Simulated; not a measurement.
Results of PBEsol (plane waves, PAW) for chalcopyrite AgGaS₂.

Settings: plane-wave cutoff 520 eV, 8×8×8 k mesh, Fermi–Dirac smearing 0.01 eV, no spin polarisation, scalar-relativistic PAW data made under PBE.

Results at a series of volumes:

```tsv
V (Å³/atom)	E − E_lowest (meV/atom)
20.118	8.19
20.537	1.97
20.956	0.00
21.375	1.82
21.794	7.01
```

Problem. What bulk modulus B0 and pressure derivative B′ does a third-order Birch–Murnaghan fit give?

Solution. V0 = 20.956 Å³/atom, B0 = 72.3 GPa, B′ = 4.8 (fit to the energies at full precision).

Shape and atoms are relaxed at each volume.

Measured, for comparison: bulk modulus 67 GPa (temperature not stated, no zero-point or thermal correction, sources range from 60.0 to 72.2; as tabulated in Toher et al. (2017), arXiv:1611.05714). Computed less measured: bulk modulus +8 % (+0.1 % to +20 % over the range).

Computed values are for the static lattice.

The result took around 28 core-minutes (rough).
